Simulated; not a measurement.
In plane-wave PAW PBE, Eu in the bcc (W type) structure (Im-3m) relaxes to a = 4.384 Å.

Electronic character: metallic (no gap). The magnetic state found is ferromagnetic.

An equation-of-state fit gives a bulk modulus of 13.9 GPa. The relaxed-ion elastic constants in GPa are C11 = 15.1, C12 = 13.3, C44 = 16.5.

Measured, for comparison: B₀ (GPa) 10.9 [room temperature; as given in arXiv:1012.3782] against 13.9. The calculation is for a static lattice.

Symmetry was held in the PBE relaxation. The final state is ferromagnetic, chosen from 3 collinear starts compared on coarse meshes (ties went to the first, and starts can fall back to one state), not a proven ground state. Textbook magnetic order: helical. Caveat: open 4f shells can settle in a state that is not the lowest. No Hubbard U is applied. As this level gives no gap, shear constants depend on the k-mesh and smearing (Fermi–Dirac, 0.1 eV here). Spin–orbit coupling is left out wherever it is not named.

Potentials: the later of the program's two PAW sets.
